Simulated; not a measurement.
**Data sheet: Hf (DFT)**

Hf:
Space group P6₃/mmc (No. 194); a = 3.121 Å, b = 3.121 Å, c = 4.939 Å, α = 90.00°, β = 90.00°, γ = 120.00°

```tsv
atom	site	symmetry	x	y	z
Hf	2d	-6m2	0.6667	0.3333	0.2500
```

Space group P6_3/mmc (No. 194), hcp (Mg type); conventional cell a = 3.1208 Å, b = 3.1208 Å, c = 4.9388 Å, α = 90.00°, β = 90.00°, γ = 120.00°.

Method: plane-wave PAW LDA. The cell and atoms are relaxed at this level. Other levels are named where they apply.

**Cell and energy**

* **Volume per atom**: 20.83 Å³
* **Density**: 14.23 g/cm³

**Electronic structure**

* **Electronic character**: metallic (no gap)
* **Density of states at the Fermi level**: 0.71 states/eV per atom (mean over ±0.08 eV)

Measured values beside these (the calculation is for a static lattice, so differences also hold thermal and zero-point effects unless the basis says static lattice):

| quantity | measured | LDA | basis and source |
|---|---|---|---|
| V (Å³/atom) | 22.30 | 20.83 | static lattice; 0 K; as given in K. Lejaeghere, V. Van Speybroeck, G. Van Oost et al., Critical reviews in solid state and materials sciences (2013), arXiv:1204.2733 |

Symmetry was held in the LDA relaxation. The run is not spin-polarised. Axis ratios of metals converge slowly with the k-mesh, so a and c are less sure than the volume. Spin–orbit coupling is left out wherever it is not named.

Potentials: the earlier of the program's two PAW sets. The files were generated under PBE; for other functionals the program regenerates the frozen cores, and for LDA and PBEsol the local potential too.
